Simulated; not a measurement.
# AlH₂+ (triplet): the correlation ladder at distance Al1–H2 = 3.231 Å, cc-pVTZ, part 2 of 2

Gaussian basis; cc-pVTZ, core rule «outside noble gas», up to 5 orbitals frozen.

## Step 9: CASSCF and MRCISD+Q, 4 electrons in 4 orbitals

The input, in.yaml:

```yaml
crystal:
  periodic: [false, false, false]
  atoms:
    - {symbol: Al, position_ang: [0.000000, -0.027394, -0.146817]}
    - {symbol: H, position_ang: [0.000000, 1.660288, 2.608376]}
    - {symbol: H, position_ang: [0.000000, -0.926973, 1.321774]}
basis:
  gaussian: {orbitals: cc-pVTZ}
total_charge: 1
magnetization: {spin_polarized: false, initial_magnetization: 2}
correlation: {method: fic_mrcisd_q, electrons: outside_noble_gas, active_space: {window: {electrons: 4, orbitals: 4}}}
```

Started as:

```
dft run in.yaml --threads 1 --pin off --events-out ev --progress --plain --max-ram 2393MiB
```

The log of the run (excerpt; [...] marks lines left out):

```text
Functional definition: HF
  name "HF"
  cite "Fock, Z. Phys. 61, 126 (1930) doi:10.1007/BF01340294"
  parent pbe
[...]
358 factors; integrals over basis functions are off by at most 9.3e-4 eV
[...]
mean field -6603.86874040 eV, -242.6876999466 hartree, gradient 2.5e-6 eV, S^2 2.000000; 0 other end points of the search recorded, 0 dependent functions left out
reference -6603.86874040 eV, -242.6876999466 hartree; 8, 6 occupied and 54, 56 virtual orbitals, 358 factors
state -6604.49170886 eV, -242.7105936153 hartree
contracted CI cycle   1: correlation 0.00000000 eV, 0.0000000000 hartree, residual 6.39e0 eV
contracted CI cycle   2: correlation -0.76749693 eV, -0.0282049920 hartree, residual 2.02e0 eV
contracted CI cycle   3: correlation -0.83184847 eV, -0.0305698672 hartree, residual 5.87e-1 eV
contracted CI cycle   4: correlation -0.83857203 eV, -0.0308169538 hartree, residual 2.34e-1 eV
contracted CI cycle   5: correlation -0.83948783 eV, -0.0308506089 hartree, residual 8.15e-2 eV
contracted CI cycle   6: correlation -0.83959749 eV, -0.0308546386 hartree, residual 2.68e-2 eV
contracted CI cycle   7: correlation -0.83960879 eV, -0.0308550540 hartree, residual 8.67e-3 eV
contracted CI cycle   8: correlation -0.83960994 eV, -0.0308550961 hartree, residual 2.40e-3 eV
contracted CI cycle   9: correlation -0.83961002 eV, -0.0308550991 hartree, residual 6.85e-4 eV
state -6604.49170886 eV, -242.7105936153 hartree; corrected -6605.35613485 eV, -242.7423606844 hartree
Total energy: -6605.35613485 eV, -242.7423606844 hartree
```

Wall time 1.7 s (1 thread of Intel Xeon Platinum 8259CL at 2.50GHz, shared host).

From the report: 36 determinants; active occupations 1.96, 1.00, 1.00, 0.04.

## Step 10: CASSCF and NEVPT2, 4 electrons in 4 orbitals

in.yaml, as its differences from that of step 9:

```diff
@@ -10,2 +10,2 @@
 magnetization: {spin_polarized: false, initial_magnetization: 2}
-correlation: {method: fic_mrcisd_q, electrons: outside_noble_gas, active_space: {window: {electrons: 4, orbitals: 4}}}
+correlation: {method: sc_nevpt2, electrons: outside_noble_gas, active_space: {window: {electrons: 4, orbitals: 4}}}
```

Same command.

The log of the run:

```text
Functional definition: HF
  name "HF"
  cite "Fock, Z. Phys. 61, 126 (1930) doi:10.1007/BF01340294"
  parent pbe
  exchange = exact_x
  correlation = 0
358 factors; integrals over basis functions are off by at most 9.3e-4 eV
mean field evaluation 1: about -6603.0947 eV, gradient 6.5e0 eV
mean field evaluation 2: about -6603.0965 eV, gradient 6.5e0 eV
mean field evaluation 4: about -6603.8123 eV, gradient 9.9e-1 eV
mean field evaluation 8: about -6603.8678 eV, gradient 1.6e-1 eV
mean field evaluation 16: about -6603.8687 eV, gradient 2.5e-6 eV
mean field -6603.86874040 eV, -242.6876999466 hartree, gradient 2.5e-6 eV, S^2 2.000000; 0 other end points of the search recorded, 0 dependent functions left out
reference -6603.86874040 eV, -242.6876999466 hartree; 8, 6 occupied and 54, 56 virtual orbitals, 358 factors
state -6604.49170886 eV, -242.7105936153 hartree
state -6604.49170886 eV, -242.7105936153 hartree; corrected -6605.01139361 eV, -242.7296916776 hartree
Total energy: -6605.01139361 eV, -242.7296916776 hartree
```

It took 1.3 s on 1 thread of Intel Xeon Platinum 8259CL at 2.50GHz, shared host.

From the report: 36 determinants; active occupations 1.96, 1.00, 1.00, 0.04.

## Step 11: CASSCF and MRCISD+Q, 4 electrons in 6 orbitals

in.yaml, as its differences from that of step 10:

```diff
@@ -10,2 +10,2 @@
 magnetization: {spin_polarized: false, initial_magnetization: 2}
-correlation: {method: sc_nevpt2, electrons: outside_noble_gas, active_space: {window: {electrons: 4, orbitals: 4}}}
+correlation: {method: fic_mrcisd_q, electrons: outside_noble_gas, active_space: {window: {electrons: 4, orbitals: 6}, shells: [{species: Al, l: s, shell: 3}, {species: Al, l: p, shell: 3}, {species: H, l: s, shell: 1}]}}
```

Same command.

The log of the run (excerpt; [...] marks lines left out):

```text
Functional definition: HF
  name "HF"
  cite "Fock, Z. Phys. 61, 126 (1930) doi:10.1007/BF01340294"
  parent pbe
[...]
687 factors; integrals over basis functions are off by at most 1.8e-7 eV
[...]
mean field -6603.86875276 eV, -242.6877004010 hartree, gradient 2.7e-6 eV, S^2 2.000000; 0 other end points of the search recorded, 0 dependent functions left out
reference -6603.86875276 eV, -242.6877004010 hartree; 8, 6 occupied and 54, 56 virtual orbitals, 687 factors
state -6604.81212071 eV, -242.7223685337 hartree
contracted CI cycle   1: correlation 0.00000000 eV, 0.0000000000 hartree, residual 5.58e0 eV
contracted CI cycle   2: correlation -0.50361663 eV, -0.0185075696 hartree, residual 1.38e0 eV
contracted CI cycle   3: correlation -0.52941929 eV, -0.0194558002 hartree, residual 2.90e-1 eV
contracted CI cycle   4: correlation -0.53073544 eV, -0.0195041676 hartree, residual 7.72e-2 eV
contracted CI cycle   5: correlation -0.53080618 eV, -0.0195067674 hartree, residual 1.69e-2 eV
contracted CI cycle   6: correlation -0.53080998 eV, -0.0195069068 hartree, residual 4.14e-3 eV
contracted CI cycle   7: correlation -0.53081019 eV, -0.0195069147 hartree, residual 8.82e-4 eV
state -6604.81212071 eV, -242.7223685337 hartree; corrected -6605.35031754 eV, -242.7421469023 hartree
Total energy: -6605.35031754 eV, -242.7421469023 hartree
Checks for a lower state left out: starts, orbital_swaps
```

Run time: 1.8 s. Hardware: 1 thread of Intel Xeon Platinum 8259CL at 2.50GHz, shared host.

From the report: 125 determinants; active occupations 1.93, 1.00, 0.99, 0.04, 0.02, 0.02.

## Step 12: CASSCF and NEVPT2, 4 electrons in 6 orbitals

The input, in.yaml:

```yaml
crystal:
  periodic: [false, false, false]
  atoms:
    - {symbol: Al, position_ang: [0.000000, -0.027394, -0.146817]}
    - {symbol: H, position_ang: [0.000000, 1.660288, 2.608376]}
    - {symbol: H, position_ang: [0.000000, -0.926973, 1.321774]}
basis:
  gaussian: {orbitals: cc-pVTZ}
total_charge: 1
magnetization: {spin_polarized: false, initial_magnetization: 2}
correlation: {method: sc_nevpt2, electrons: outside_noble_gas, active_space: {window: {electrons: 4, orbitals: 6}, shells: [{species: Al, l: s, shell: 3}, {species: Al, l: p, shell: 3}, {species: H, l: s, shell: 1}]}}
```

Same command.

The log of the run:

```text
Functional definition: HF
  name "HF"
  cite "Fock, Z. Phys. 61, 126 (1930) doi:10.1007/BF01340294"
  parent pbe
  exchange = exact_x
  correlation = 0
687 factors; integrals over basis functions are off by at most 1.8e-7 eV
mean field evaluation 1: about -6603.0945 eV, gradient 6.5e0 eV
mean field evaluation 2: about -6603.0965 eV, gradient 6.5e0 eV
mean field evaluation 4: about -6603.8122 eV, gradient 9.9e-1 eV
mean field evaluation 8: about -6603.8678 eV, gradient 1.6e-1 eV
mean field evaluation 16: about -6603.8688 eV, gradient 2.7e-6 eV
mean field -6603.86875276 eV, -242.6877004010 hartree, gradient 2.7e-6 eV, S^2 2.000000; 0 other end points of the search recorded, 0 dependent functions left out
reference -6603.86875276 eV, -242.6877004010 hartree; 8, 6 occupied and 54, 56 virtual orbitals, 687 factors
state -6604.81212071 eV, -242.7223685337 hartree
state -6604.81212071 eV, -242.7223685337 hartree; corrected -6605.19384203 eV, -242.7363965336 hartree
Total energy: -6605.19384203 eV, -242.7363965336 hartree
Checks for a lower state left out: starts, orbital_swaps
```

Wall time 1.1 s (1 thread of Intel Xeon Platinum 8259CL at 2.50GHz, shared host).

From the report: 125 determinants; active occupations 1.93, 1.00, 0.99, 0.04, 0.02, 0.02.

## Step 13: Full CI

The input, in.yaml:

```yaml
crystal:
  periodic: [false, false, false]
  atoms:
    - {symbol: Al, position_ang: [0.000000, -0.027394, -0.146817]}
    - {symbol: H, position_ang: [0.000000, 1.660288, 2.608376]}
    - {symbol: H, position_ang: [0.000000, -0.926973, 1.321774]}
basis:
  gaussian: {orbitals: cc-pVTZ}
total_charge: 1
magnetization: {spin_polarized: false, initial_magnetization: 2}
correlation: {method: fci, electrons: outside_noble_gas}
```

Same command.

The log of the run:

```text
Functional definition: HF
  name "HF"
  cite "Fock, Z. Phys. 61, 126 (1930) doi:10.1007/BF01340294"
  parent pbe
  exchange = exact_x
  correlation = 0
687 factors; integrals over basis functions are off by at most 1.8e-7 eV
mean field evaluation 1: about -6603.0945 eV, gradient 6.5e0 eV
mean field evaluation 2: about -6603.0965 eV, gradient 6.5e0 eV
mean field evaluation 4: about -6603.8122 eV, gradient 9.9e-1 eV
mean field evaluation 8: about -6603.8678 eV, gradient 1.6e-1 eV
mean field evaluation 16: about -6603.8688 eV, gradient 2.7e-6 eV
mean field -6603.86875276 eV, -242.6877004010 hartree, gradient 2.7e-6 eV, S^2 2.000000; 0 other end points of the search recorded, 0 dependent functions left out
5 core orbitals not correlated: weight in the atoms' cores, before any rotation towards them, 1.000 or more for the frozen orbitals, at most 0.000 for the correlated occupied ones
reference -6603.86875276 eV, -242.6877004010 hartree; 3, 1 occupied and 54, 56 virtual orbitals, 687 factors
state -6605.35865070 eV, -242.7424531403 hartree
Total energy: -6605.35865070 eV, -242.7424531403 hartree
```

Run time: 8 s. Hardware: 1 thread of Intel Xeon Platinum 8259CL at 2.50GHz, shared host; peak memory 0.27 GiB.

From the report: 1,292,040 determinants, symmetry A'.

## Step 14: Natural occupations

Natural occupations of the FCI state about the gap (report; correlated orbitals 1 to 10): 1.920, 0.999, 0.987, 0.034, 0.020, 0.019, 0.005, 0.005, 0.005, 0.002. The count of effectively unpaired electrons, Σ n²(2 − n)², is 2.03; a single determinant of this spin has 2.

## Step 15: All levels against the top one

The yardstick is full CI for this spin, exact in this basis with these frozen cores. Rows without a time come out of other runs: HF, MP2 and CCSD of CCSD(T), CCSDT of CCSDT(Q), CASSCF and MRCISD of the multireference runs.

Differences are taken before rounding.

```csv
method,energy from the lowest RHF (kJ/mol),from FCI (kJ/mol),time
RHF,0.0,+143.8,
UHF,-17.3,+126.4,
RMP2,-101.6,+42.2,
UMP2,-104.6,+39.1,
CISD,-139.9,+3.9,1.2 s
RCCSD,-140.3,+3.4,
UCCSD,-141.4,+2.3,
RCCSD(T),-142.9,+0.8,1.5 s
UCCSD(T),-143.1,+0.6,2 s
BCCD(T),-143.0,+0.8,2.3 s
RCCSDT,-143.8,0.0,
UCCSDT,-143.9,-0.1,
RCCSDT(Q),-143.8,0.0,15 s
UCCSDT(Q),-143.9,-0.1,14 s
CASSCF pair,-60.1,+83.6,
NEVPT2 pair,-110.2,+33.5,1.3 s
MRCISD pair,-141.1,+2.6,
MRCISD+Q pair,-143.5,+0.2,1.7 s
CASSCF valence,-91.0,+52.7,
NEVPT2 valence,-127.9,+15.9,1.1 s
MRCISD valence,-142.2,+1.5,
MRCISD+Q valence,-143.0,+0.8,1.8 s
FCI,-143.8,0,8 s
```

Among the levels timed on like hardware and quicker than the yardstick, those that no quicker one beats, quickest first: NEVPT2 valence (1.1 s, +15.9 kJ/mol); CISD (1.2 s, +3.9 kJ/mol); RCCSD(T) (1.5 s, +0.8 kJ/mol); MRCISD+Q pair (1.7 s, +0.2 kJ/mol).

## Step 16: Summary of results

This closing draws on all 2 parts.

| quantity | value |
| --- | --- |
| FCI below the RHF energy | -1.4899 eV |
| RMP2 from FCI | +42.2 kJ/mol |
| UMP2 from FCI | +39.1 kJ/mol |
| RCCSD from FCI | +3.4 kJ/mol |
| RCCSD(T) from FCI | +0.8 kJ/mol |
| UCCSD(T) from FCI | +0.6 kJ/mol |
| RCCSDT(Q) from FCI | 0.0 kJ/mol |
| UCCSDT(Q) from FCI | -0.1 kJ/mol |
| NEVPT2 pair from FCI | +33.5 kJ/mol |
| MRCISD+Q pair from FCI | +0.2 kJ/mol |
| NEVPT2 valence from FCI | +15.9 kJ/mol |
| levels within 1 kcal/mol (43 meV) | CISD, RCCSD, UCCSD, RCCSD(T), UCCSD(T), BCCD(T), RCCSDT, UCCSDT, RCCSDT(Q), UCCSDT(Q), MRCISD pair, MRCISD+Q pair, MRCISD valence, MRCISD+Q valence |
| T1 diagnostic | 0.050 |
| effectively unpaired electrons | 2.03 |

What this shows: RCCSD(T) misses by +0.8 kJ/mol, 0.6 % of the correlation energy. The occupations are near whole numbers, but T1 = 0.050 shows that the orbitals relax strongly. Of the multireference levels listed MRCISD+Q pair comes nearest in total energy (+0.2 kJ/mol), which doesn't show that its space is the better one. These misses are within one basis, not against nature; the frozen cores of restricted and unrestricted runs differ, which can shift their rows.

MRCISD+Q pair reaches 0.2 kJ/mol from the reference in 1.7 s, where FCI took 8 s; the quickest level in the cost chart, NEVPT2 valence, takes 1.1 s and misses by 15.9 kJ/mol.
